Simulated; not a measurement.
CaF₂ (fluorite, Fm-3m) is relaxed with plane-wave PAW PBEsol. What lattice parameters of the conventional cell result?

a = 5.420 Å.

Is it a metal or does it have a gap at this level?

A gap of 7.25 eV, indirect.

Measured, for comparison: gap (eV) 11.80 [indirect; temperature not stated; as given in E. Cadelano, G. Cappellini, The European Physical Journal B (2011), arXiv:1107.5962] against 7.25; a (Å) 5.466 [temperature not stated; as given in M. Råsander, M. A. Moram, The Journal of Chemical Physics (2015), arXiv:1505.02379] against 5.420. The calculation is for a static lattice.

Symmetry was held in the PBEsol relaxation.

Potentials: the earlier of the program's two PAW sets. The files were generated under PBE; for other functionals the program regenerates the frozen cores, and for LDA and PBEsol the local potential too.
